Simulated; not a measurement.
We consider spinel CdIn2S4, described by PBEsol-D3(BJ) (PAW).

Settings: plane-wave cutoff 520 eV, 6×6×6 k mesh, Fermi–Dirac smearing 0.01 eV, scalar-relativistic PAW data made under PBE.

Equation-of-state points:

```tsv
V (Å³/atom)	E − E_lowest (meV/atom)
21.284	9.36
21.727	2.25
22.171	0.00
22.614	2.09
23.057	8.05
```

Task: Estimate the bulk modulus and its pressure derivative from these points.

Result: V0 = 22.170 Å³/atom, B0 = 78.3 GPa, B′ = 4.7 (fit to the energies at full precision).

Shape and atoms are relaxed at each volume.

Measured, for comparison: bulk modulus 78 GPa (temperature not stated, not corrected to a static lattice, high-pressure X-ray diffraction (their note d); as tabulated in Krasnenko and Brik (2014), arXiv:1310.3228); equilibrium volume per atom 22.73 Å³/atom (temperature not stated, not corrected to a static lattice; as tabulated in Krasnenko and Brik (2014), arXiv:1310.3228). Computed (rounded) less measured: bulk modulus +0.4 %, equilibrium volume per atom -2.5 %.

Note: the bulk modulus comes from volumes at which shape and atoms were relaxed.

Spin–orbit coupling is not included.

The computed numbers hold no vibrational or temperature effects.

The program is a first-principles code.
